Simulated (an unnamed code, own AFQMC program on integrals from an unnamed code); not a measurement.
**C2N (quartet): AFQMC on the coupled-cluster ladder, cc-pVDZ**

How near does AFQMC come to the top of the ladder for C2N (quartet)?


To be run: PBE (unrestricted); r2SCAN (unrestricted); PBE0 (unrestricted); B3LYP (unrestricted); wB97M-V (unrestricted); B2PLYP (unrestricted); CCSD(T) on UHF; CCSDT(Q) on UHF; CCSD(T) on UHF; CCSD(T) on UHF; Phaseless AFQMC, CISD trial on UHF; Free-projection AFQMC, CISD trial on UHF; CCSD(T) on ROHF; CCSDT(Q) on ROHF; Phaseless AFQMC, CISD trial on ROHF; Phaseless AFQMC, single-determinant trial on ROHF; Free-projection AFQMC, CISD trial on ROHF.

2 further runs of the same task are left out: 2 that didn't finish.

## (1) The system

The geometry is a PBE0/def2-TZVP stationary point (not a proven minimum).

3 atoms, charge 0, spin multiplicity 4.

Atoms are counted from 1 here; the program's logs count them from 0.

Bond lengths: C1–C2 1.310 Å, C2–N3 1.190 Å. Angles: C1–C2–N3 180.0°.

## (2) PBE (unrestricted)

Contents of in.yaml:

```yaml
crystal:
  periodic: [false, false, false]
  atoms:
    - {symbol: C, position_ang: [0.000000, 0.000000, 1.269867]}
    - {symbol: C, position_ang: [0.000000, 0.000000, -0.039833]}
    - {symbol: N, position_ang: [0.000000, 0.000000, -1.230033]}
basis:
  gaussian: {orbitals: cc-pVDZ}
magnetization: {spin_polarized: true, initial_magnetization: 3}
hamiltonian: {xc: {name: PBE}}
output: {orbitals: {seedname: orbitals}}
```

Command:

```
$ dft run in.yaml --threads 1 --pin off --events-out ev --progress --plain --max-ram 1843MiB
```

What it wrote:

```text
Functional definition: PBE
  name "PBE"
  cite "Perdew, Burke & Ernzerhof, Phys. Rev. Lett. 77, 3865 (1996) doi:10.1103/PhysRevLett.77.3865"
  parent pbe
  parameter kappa = 0.804
  parameter beta = 0.06672455060314922
  exchange = pbe_x(kappa = kappa, mu = beta*pi^2/3)
  correlation = pbe_c(beta = beta)
558 factors; their error is unknown
mean field evaluation 1: about -3548.1845 eV, gradient 3.0e1 eV
mean field evaluation 2: about -3480.9246 eV, gradient 1.0e2 eV
mean field evaluation 4: about -3552.4396 eV, gradient 1.1e1 eV
mean field evaluation 8: about -3552.9597 eV, gradient 1.2e-1 eV
mean field evaluation 16: about -3552.9446 eV, gradient 3.4e-5 eV
mean field -3552.94459524 eV, -130.5683056028 hartree, gradient 3.4e-5 eV, S^2 3.779616; 0 other end points of the search recorded, 0 dependent functions left out
reference -3552.94461323 eV, -130.5683062639 hartree; 11, 8 occupied and 31, 34 virtual orbitals, 558 factors
Total energy: -3552.94461323 eV, -130.5683062639 hartree
```

Run time: 0.75 s. Hardware: 1 thread of Arm Neoverse V1, shared host.

From the report: ⟨S²⟩ of the determinant 3.780 (pure quartet: 3.75).

## (3) r2SCAN (unrestricted)

in.yaml, as its differences from that of step 2:

```diff
@@ -9,3 +9,2 @@
 magnetization: {spin_polarized: true, initial_magnetization: 3}
-hamiltonian: {xc: {name: PBE}}
-output: {orbitals: {seedname: orbitals}}
+hamiltonian: {xc: {name: r2SCAN}}
```

Same command.

What it wrote:

```text
Functional definition: r2SCAN
  name "r2SCAN"
  cite "Furness, Kaplan, Ning, Perdew & Sun, J. Phys. Chem. Lett. 11, 8208 (2020) doi:10.1021/acs.jpclett.0c02405"
  cite "Furness, Kaplan, Ning, Perdew & Sun, J. Phys. Chem. Lett. 11, 9248 (2020) doi:10.1021/acs.jpclett.0c03077"
  parent r2scan
  parameter k0 = 0.174
  parameter k1 = 0.065
  parameter a1 = 4.9479
  exchange = r2scan_x(k0 = k0, k1 = k1, a1 = a1)
  correlation = r2scan_c
558 factors; their error is unknown
mean field evaluation 1: about -3551.2416 eV, gradient 2.8e1 eV
mean field evaluation 2: about -3495.5102 eV, gradient 9.5e1 eV
mean field evaluation 4: about -3555.2309 eV, gradient 8.6e0 eV
mean field evaluation 8: about -3555.5951 eV, gradient 1.0e-1 eV
mean field evaluation 16: about -3555.5867 eV, gradient 5.9e-5 eV
mean field -3555.58666350 eV, -130.6653998205 hartree, gradient 5.7e-5 eV, S^2 3.817490; 0 other end points of the search recorded, 0 dependent functions left out
reference -3555.58666828 eV, -130.6653999959 hartree; 11, 8 occupied and 31, 34 virtual orbitals, 558 factors
Total energy: -3555.58666828 eV, -130.6653999959 hartree
```

Wall time 1.8 s (1 thread of Arm Neoverse V1, shared host).

From the report: ⟨S²⟩ of the determinant 3.817 (pure quartet: 3.75).

## (4) PBE0 (unrestricted)

in.yaml, as its differences from that of step 3:

```diff
@@ -9,2 +9,3 @@
 magnetization: {spin_polarized: true, initial_magnetization: 3}
-hamiltonian: {xc: {name: r2SCAN}}
+hamiltonian: {xc: {name: PBE0}}
+output: {orbitals: {seedname: orbitals}}
```

Same command.

What it wrote:

```text
Functional definition: PBE0
  name "PBE0"
  cite "Adamo & Barone, J. Chem. Phys. 110, 6158 (1999) doi:10.1063/1.478522"
  cite "Perdew, Burke & Ernzerhof, Phys. Rev. Lett. 77, 3865 (1996) doi:10.1103/PhysRevLett.77.3865"
  parent pbe
  parameter a = 0.25
  parameter kappa = 0.804
  parameter beta = 0.06672455060314922
  exchange = (1 - a)*pbe_x(kappa = kappa, mu = beta*pi^2/3) + a*exact_x
  correlation = pbe_c(beta = beta)
404 factors; integrals over basis functions are off by at most 1.2e-3 eV
mean field evaluation 1: about -3549.1494 eV, gradient 2.6e1 eV
mean field evaluation 2: about -3509.9741 eV, gradient 8.4e1 eV
mean field evaluation 4: about -3552.7510 eV, gradient 5.2e0 eV
mean field evaluation 8: about -3553.0510 eV, gradient 6.8e-1 eV
mean field evaluation 16: about -3553.0555 eV, gradient 1.5e-4 eV
mean field -3553.05545613 eV, -130.5723796654 hartree, gradient 3.5e-5 eV, S^2 3.818669; 0 other end points of the search recorded, 0 dependent functions left out
reference -3553.05546960 eV, -130.5723801603 hartree; 11, 8 occupied and 31, 34 virtual orbitals, 404 factors
Total energy: -3553.05546960 eV, -130.5723801603 hartree
```

Wall time 0.87 s (1 thread of Arm Neoverse V1, shared host).

From the report: ⟨S²⟩ of the determinant 3.819 (pure quartet: 3.75).

## (5) B3LYP (unrestricted)

in.yaml, as its differences from that of step 4:

```diff
@@ -9,3 +9,2 @@
 magnetization: {spin_polarized: true, initial_magnetization: 3}
-hamiltonian: {xc: {name: PBE0}}
-output: {orbitals: {seedname: orbitals}}
+hamiltonian: {xc: {name: B3LYP}}
```

Same command.

What it wrote, cut to the lines that bear on the results:

```text
Functional definition: B3LYP
  name "B3LYP"
  cite "Stephens, Devlin, Chabalowski & Frisch, J. Phys. Chem. 98, 11623 (1994) doi:10.1021/j100096a001"
  cite "Becke, Phys. Rev. A 38, 3098 (1988) doi:10.1103/PhysRevA.38.3098"
  cite "Lee, Yang & Parr, Phys. Rev. B 37, 785 (1988) doi:10.1103/PhysRevB.37.785"
  cite "Vosko, Wilk & Nusair, Can. J. Phys. 58, 1200 (1980) doi:10.1139/p80-159"
[...]
404 factors; integrals over basis functions are off by at most 1.2e-3 eV
[...]
mean field -3557.12212045 eV, -130.7218268227 hartree, gradient 7.4e-5 eV, S^2 3.802881; 0 other end points of the search recorded, 0 dependent functions left out
reference -3557.12226129 eV, -130.7218319983 hartree; 11, 8 occupied and 31, 34 virtual orbitals, 404 factors
Total energy: -3557.12226129 eV, -130.7218319983 hartree
```

It took 0.87 s on 1 thread of Arm Neoverse V1, shared host.

From the report: ⟨S²⟩ of the determinant 3.803 (pure quartet: 3.75).

## (6) wB97M-V (unrestricted)

in.yaml, as its differences from that of step 5:

```diff
@@ -9,2 +9,3 @@
 magnetization: {spin_polarized: true, initial_magnetization: 3}
-hamiltonian: {xc: {name: B3LYP}}
+hamiltonian: {xc: {name: wB97M-V}}
+output: {orbitals: {seedname: orbitals}}
```

Launched as before.

What it wrote, cut to the lines that bear on the results:

```text
Functional definition: wB97M-V
  name "wB97M-V"
  cite "Mardirossian & Head-Gordon, J. Chem. Phys. 144, 214110 (2016) doi:10.1063/1.4952647"
  cite "Becke, J. Chem. Phys. 107, 8554 (1997) doi:10.1063/1.475007"
  cite "Vydrov & Van Voorhis, J. Chem. Phys. 133, 244103 (2010) doi:10.1063/1.3521275"
  # Of w^i u^j: cxij and so on, Table III.
[...]
  gx(w, u) = 1 - cx + cx01*u + cx10*w
  gss(w, u) = css00 + css04*u^4 + css10*w + css20*w^2 + css43*w^4*u^3
  gos(w, u) = cos00 + cos10*w + (cos20 + cos21*u)*w^2 + (cos60 + cos61*u)*w^6
[...]
      + integral(e_c_pw_mod_opposite_spin*gos(b97_w_opposite, b97_u_opposite)) + vv10(b, c)
404 factors; integrals over basis functions are off by at most 1.2e-3 eV
108 factors; integrals over basis functions are off by at most 4.2e-5 eV
[...]
mean field -3556.00107249 eV, -130.6806290700 hartree, gradient 6.9e-5 eV, S^2 3.809326; 0 other end points of the search recorded, 0 dependent functions left out
reference -3556.00109152 eV, -130.6806297693 hartree; 11, 8 occupied and 31, 34 virtual orbitals, 404 factors
Total energy: -3556.00109152 eV, -130.6806297693 hartree
```

It took 3.4 s on 1 thread of Arm Neoverse V1, shared host.

From the report: ⟨S²⟩ of the determinant 3.809 (pure quartet: 3.75).

## (7) B2PLYP (unrestricted)

in.yaml, as its differences from that of step 6:

```diff
@@ -9,3 +9,3 @@
 magnetization: {spin_polarized: true, initial_magnetization: 3}
-hamiltonian: {xc: {name: wB97M-V}}
-output: {orbitals: {seedname: orbitals}}
+hamiltonian: {xc: {name: B2PLYP}}
+correlation: {electrons: outside_noble_gas}
```

Launched as before.

What it wrote, cut to the lines that bear on the results:

```text
Functional definition: B2PLYP
  name "B2PLYP"
  cite "Grimme, J. Chem. Phys. 124, 034108 (2006) doi:10.1063/1.2148954"
  cite "Becke, Phys. Rev. A 38, 3098 (1988) doi:10.1103/PhysRevA.38.3098"
  cite "Lee, Yang & Parr, Phys. Rev. B 37, 785 (1988) doi:10.1103/PhysRevB.37.785"
[...]
404 factors; integrals over basis functions are off by at most 1.2e-3 eV
[...]
mean field -3550.81704156 eV, -130.4901194471 hartree, gradient 1.5e-6 eV, S^2 3.885647; 0 other end points of the search recorded, 0 dependent functions left out
3 core orbitals not correlated: weight in the atoms' cores, before any rotation towards them, 1.000 or more for the frozen orbitals, at most 0.000 for the correlated occupied ones
reference -3550.81713059 eV, -130.4901227187 hartree; 8, 5 occupied and 31, 34 virtual orbitals, 404 factors
second order -10.64423417 eV of doubles, -0.00000000 eV of singles
Total energy: -3553.69107381 eV, -130.5957381843 hartree
```

Run time: 1.2 s. Hardware: 1 thread of Arm Neoverse V1, shared host.

From the report: ⟨S²⟩ of the determinant 3.886 (pure quartet: 3.75).

## (8) CCSD(T) on UHF

in.yaml, as its differences from that of step 7:

```diff
@@ -9,3 +9,2 @@
 magnetization: {spin_polarized: true, initial_magnetization: 3}
-hamiltonian: {xc: {name: B2PLYP}}
-correlation: {electrons: outside_noble_gas}
+correlation: {method: ccsd_t, electrons: outside_noble_gas, hamiltonian_folder: ham}
```

The command is unchanged.

What it wrote, cut to the lines that bear on the results:

```text
Functional definition: HF
  name "HF"
  cite "Fock, Z. Phys. 61, 126 (1930) doi:10.1007/BF01340294"
  parent pbe
[...]
404 factors; integrals over basis functions are off by at most 1.2e-3 eV
[...]
mean field -3538.60818304 eV, -130.0414521718 hartree, gradient 3.3e-6 eV, S^2 4.100578; 3 other end points of the search recorded, 0 dependent functions left out
determinant -3538.60818304 eV, -130.0414521718 hartree, with singles and doubles -3547.47009570 eV, -130.3671214553 hartree
determinant -3535.81531850 eV, -129.9388162931 hartree, with singles and doubles -3544.59439425 eV, -130.2614413762 hartree
3 core orbitals not correlated: weight in the atoms' cores, before any rotation towards them, 1.000 or more for the frozen orbitals, at most 0.000 for the correlated occupied ones
reference -3538.60818304 eV, -130.0414521718 hartree; 8, 5 occupied and 31, 34 virtual orbitals, 404 factors
second order -7.71591185 eV of doubles, -0.00000000 eV of singles
cycle   1  -8.86380856 eV  change   -1.9e-3 eV  update   2.7e-3
[...]
cycle  10  -8.86739431 eV  change    5.0e-6 eV  update   2.8e-6
perturbative correction -0.36768408 eV, -0.0135121409 hartree
Total energy: -3547.84326143 eV, -130.3808350431 hartree
```

Wall time 2.1 s (1 thread of Arm Neoverse V1, shared host).

From the report: ⟨S²⟩ of the determinant 4.101 (pure quartet: 3.75); correlation -9.2351 eV; T1 0.046; largest double amplitude 0.08.

This run also writes the integrals to the folder ham.

## (9) CCSDT(Q) on UHF

in.yaml, as its differences from that of step 8:

```diff
@@ -9,2 +9,2 @@
 magnetization: {spin_polarized: true, initial_magnetization: 3}
-correlation: {method: ccsd_t, electrons: outside_noble_gas, hamiltonian_folder: ham}
+correlation: {method: ccsdt_q, electrons: outside_noble_gas}
```

Launched as before.

What it wrote, cut to the lines that bear on the results:

```text
Functional definition: HF
  name "HF"
  cite "Fock, Z. Phys. 61, 126 (1930) doi:10.1007/BF01340294"
  parent pbe
[...]
742 factors; integrals over basis functions are off by at most 1.7e-7 eV
[...]
mean field -3538.60821551 eV, -130.0414533653 hartree, gradient 3.3e-6 eV, S^2 4.100577; 3 other end points of the search recorded, 0 dependent functions left out
determinant -3538.60821551 eV, -130.0414533653 hartree, with singles and doubles -3547.47012345 eV, -130.3671224753 hartree
determinant -3535.81534952 eV, -129.9388174333 hartree, with singles and doubles -3544.59442924 eV, -130.2614426620 hartree
3 core orbitals not correlated: weight in the atoms' cores, before any rotation towards them, 1.000 or more for the frozen orbitals, at most 0.000 for the correlated occupied ones
reference -3538.60821551 eV, -130.0414533653 hartree; 8, 5 occupied and 31, 34 virtual orbitals, 742 factors
second order -7.71591329 eV of doubles, -0.00000000 eV of singles
cycle   1  -8.11906024 eV  change   -4.0e-1 eV  update   1.1e-1
[...]
cycle  21  -9.28169697 eV  change   -9.7e-7 eV  update   9.7e-7
perturbative correction -0.04154792 eV, -0.0015268581 hartree
Total energy: -3547.93146041 eV, -130.3840762958 hartree
```

It took 35 s on 1 thread of Arm Neoverse V1, shared host; peak memory 0.45 GiB.

From the report: ⟨S²⟩ of the determinant 4.101 (pure quartet: 3.75); correlation -9.3232 eV; T1 0.049; largest double amplitude 0.10.

## (10) CCSD(T) on UHF

in.yaml, as its differences from that of step 9:

```diff
@@ -7,4 +7,4 @@
 basis:
-  gaussian: {orbitals: cc-pVDZ}
+  gaussian: {orbitals: def2-TZVPP}
 magnetization: {spin_polarized: true, initial_magnetization: 3}
-correlation: {method: ccsdt_q, electrons: outside_noble_gas}
+correlation: {method: ccsd_t, electrons: outside_noble_gas}
```

Launched as before.

What it wrote, cut to the lines that bear on the results:

```text
Functional definition: HF
  name "HF"
  cite "Fock, Z. Phys. 61, 126 (1930) doi:10.1007/BF01340294"
  parent pbe
[...]
591 factors; integrals over basis functions are off by at most 1.2e-3 eV
[...]
mean field -3539.54059949 eV, -130.0757178445 hartree, gradient 6.3e-6 eV, S^2 4.103367; 4 other end points of the search recorded, 0 dependent functions left out
determinant -3539.54059949 eV, -130.0757178445 hartree, with singles and doubles -3550.28178241 eV, -130.4704490360 hartree
determinant -3536.86671657 eV, -129.9774544596 hartree, with singles and doubles -3547.65076363 eV, -130.3737608792 hartree
determinant -3536.09374798 eV, -129.9490483878 hartree, with singles and doubles -3547.08155541 eV, -130.3528428629 hartree
3 core orbitals not correlated: weight in the atoms' cores, before any rotation towards them, 1.000 or more for the frozen orbitals, at most 0.000 for the correlated occupied ones
reference -3539.54059949 eV, -130.0757178445 hartree; 8, 5 occupied and 82, 85 virtual orbitals, 591 factors
second order -9.65701997 eV of doubles, -0.00000000 eV of singles
cycle   1  -10.68374637 eV  change   -9.2e-1 eV  update   2.3e-2
[...]
cycle  12  -10.73497204 eV  change    8.2e-6 eV  update   2.9e-6
perturbative correction -0.56078056 eV, -0.0206083053 hartree
Total energy: -3550.83635209 eV, -130.4908290959 hartree
```

It took 12 s on 1 thread of Arm Neoverse V1, shared host; peak memory 0.43 GiB.

From the report: ⟨S²⟩ of the determinant 4.103 (pure quartet: 3.75); correlation -11.2958 eV; T1 0.047; largest double amplitude 0.07.

## (11) CCSD(T) on UHF

in.yaml, as its differences from that of step 10:

```diff
@@ -7,3 +7,3 @@
 basis:
-  gaussian: {orbitals: def2-TZVPP}
+  gaussian: {orbitals: "def2-QZVPP.json"}
 magnetization: {spin_polarized: true, initial_magnetization: 3}
```

The command is unchanged.

What it wrote, cut to the lines that bear on the results:

```text
Functional definition: HF
  name "HF"
  cite "Fock, Z. Phys. 61, 126 (1930) doi:10.1007/BF01340294"
  parent pbe
[...]
1060 factors; integrals over basis functions are off by at most 7.7e-4 eV
[...]
mean field -3539.66860905 eV, -130.0804221090 hartree, gradient 8.0e-6 eV, S^2 4.103911; 4 other end points of the search recorded, 0 dependent functions left out
determinant -3539.66860905 eV, -130.0804221090 hartree, with singles and doubles -3551.13075952 eV, -130.5016483696 hartree
determinant -3537.00667024 eV, -129.9825976619 hartree, with singles and doubles -3548.55610409 eV, -130.4070315278 hartree
determinant -3536.22733919 eV, -129.9539577744 hartree, with singles and doubles -3547.97818046 eV, -130.3857932261 hartree
3 core orbitals not correlated: weight in the atoms' cores, before any rotation towards them, 1.000 or more for the frozen orbitals, at most 0.000 for the correlated occupied ones
reference -3539.66860905 eV, -130.0804221090 hartree; 8, 5 occupied and 160, 163 virtual orbitals, 1060 factors
second order -10.38461174 eV of doubles, -0.00000000 eV of singles
cycle   1  -11.28670353 eV  change    -1.2e0 eV  update   2.5e-2
[...]
cycle  12  -11.35583566 eV  change    1.1e-5 eV  update   4.0e-6
perturbative correction -0.61888468 eV, -0.0227435924 hartree
Total energy: -3551.64332939 eV, -130.5204849648 hartree
```

Wall time 4.1 min (1 thread of Arm Neoverse V1, shared host); peak memory 1.3 GiB.

From the report: ⟨S²⟩ of the determinant 4.104 (pure quartet: 3.75); correlation -11.9747 eV; T1 0.047; largest double amplitude 0.06.

## (12) Phaseless AFQMC, CISD trial on UHF

It reads the integrals that the CCSD(T) run on this determinant wrote.

Command:

```
$ afqmc ham --method phaseless --trial cisd --walkers 60 --populations 1 --least-time 40 --time-step 0.005 --steps-per-block 50 --equilibration-blocks 28 --max-blocks 300 --target-error 0.00043 --factor-cut 1e-05 --start spin_pure --seed 130 --release-times 0.24,0.51,0.99,1.62,2.4 --release-step 0.03 --release-every 4 --taylor-order 6
```

What it wrote:

```text
orbitals 39  electrons 8 5  factors 301 of 404
reference energy -130.04145217 Eh
CCSD correlation -0.32587043 Eh in 14 cycles, weight of the determinant in the CISD state 0.8221
energy of the start -130.342919 Eh
 block  time / (1/Eh)  mean weight  energy / Eh
     1     0.250  0.9995  -130.353548
     2     0.500  1.0001  -130.358730
     3     0.750  0.9998  -130.363744
     4     1.000  0.9990  -130.369315
     5     1.250  1.0012  -130.378572
     6     1.500  1.0023  -130.368476
     7     1.750  1.0004  -130.372042
     8     2.000  1.0034  -130.376505
     9     2.250  0.9997  -130.378554
    10     2.500  1.0001  -130.386040
    17     4.250  0.9981  -130.380175
    25     6.250  0.9988  -130.381171
    33     8.250  0.9999  -130.388272
    41    10.250  1.0007  -130.384447
    49    12.250  0.9980  -130.372759
    57    14.250  0.9980  -130.378063
    65    16.250  0.9990  -130.372718
    73    18.250  0.9990  -130.379858
    81    20.250  1.0052  -130.379210
    89    22.250  1.0011  -130.388451
    97    24.250  1.0009  -130.386449
   105    26.250  0.9963  -130.378180
   113    28.250  0.9996  -130.391994
   121    30.250  0.9998  -130.384733
   129    32.250  1.0019  -130.393137
   137    34.250  1.0025  -130.384408
   145    36.250  1.0011  -130.385372
   153    38.250  0.9998  -130.384309
   161    40.250  0.9974  -130.396469
   169    42.250  1.0040  -130.376837
   177    44.250  1.0008  -130.390024
   185    46.250  0.9994  -130.388878
   193    48.250  1.0027  -130.377612
   201    50.250  0.9998  -130.397499
   209    52.250  0.9978  -130.376135
   217    54.250  0.9981  -130.381903
   225    56.250  1.0014  -130.380135
   233    58.250  1.0005  -130.406644
   241    60.250  0.9976  -130.387721
   249    62.250  1.0013  -130.397774
   257    64.250  1.0039  -130.375421
   265    66.250  0.9998  -130.380396
   273    68.250  0.9995  -130.375842
   281    70.250  0.9983  -130.383198
   289    72.250  1.0041  -130.380173
   297    74.250  1.0004  -130.380384
   305    76.250  1.0003  -130.381094
   313    78.250  0.9986  -130.380105
   321    80.250  0.9980  -130.378568
blocks merged  error / Eh  count
     1  0.000445  300
     2  0.000532  150
     4  0.000622  75
     8  0.000710  37
    16  0.000853  18
    32  0.000733  9
released: time / (1/Eh)  energy / Eh  error  mean overlap
  0.24  -130.383575  0.000976  1.0056
  0.51  -130.385658  0.000898  0.9830
  0.99  -130.385567  0.000895  0.9789
  1.62  -130.383471  0.001263  0.9844
  2.40  -130.385357  0.001576  0.9888
energy -130.383200 +/- 0.000853 Eh
```

Energy -3547.9076 ± 0.0232 eV. Caveats: constraint bias not in the error; error above the target.

## (13) Free-projection AFQMC, CISD trial on UHF

It reads the integrals that the CCSD(T) run on this determinant wrote.

Command:

```
$ afqmc ham --method free --trial cisd --walkers 60 --time-step 0.03 --max-blocks 80 --target-error 0.00043 --factor-cut 1e-05 --seed 2923 --times 0,0.21,0.42,0.81,1.2,1.8,2.4,3 --taylor-order 8
```

What it wrote:

```text
orbitals 39  electrons 8 5  factors 301 of 404
reference energy -130.04145217 Eh
CCSD correlation -0.32587043 Eh in 14 cycles, weight of the determinant in the CISD state 0.8221
repeat  energy at the last time / Eh  error
    10  -130.380063  0.003310
    20  -130.384956  0.002751
    30  -130.384817  0.002163
    40  -130.383667  0.001733
    50  -130.383420  0.001511
    60  -130.383965  0.001414
    70  -130.384282  0.001339
    80  -130.384231  0.001222
time / (1/Eh)  energy / Eh  error  mean overlap
  0.00  -130.367947  0.000438  1.2169
  0.21  -130.375905  0.000526  1.2117
  0.42  -130.378737  0.000599  1.2183
  0.81  -130.380834  0.000545  1.2261
  1.20  -130.381735  0.000681  1.2347
  1.80  -130.382304  0.000775  1.2495
  2.40  -130.382831  0.000990  1.2588
  3.00  -130.384231  0.001222  1.2645
energy -130.384231 +/- 0.001222 Eh
```

Energy -3547.9357 ± 0.0333 eV. Caveats: remainder of the start not in the error; start is not spin pure; error above the target.

[end of part 1 of 2]
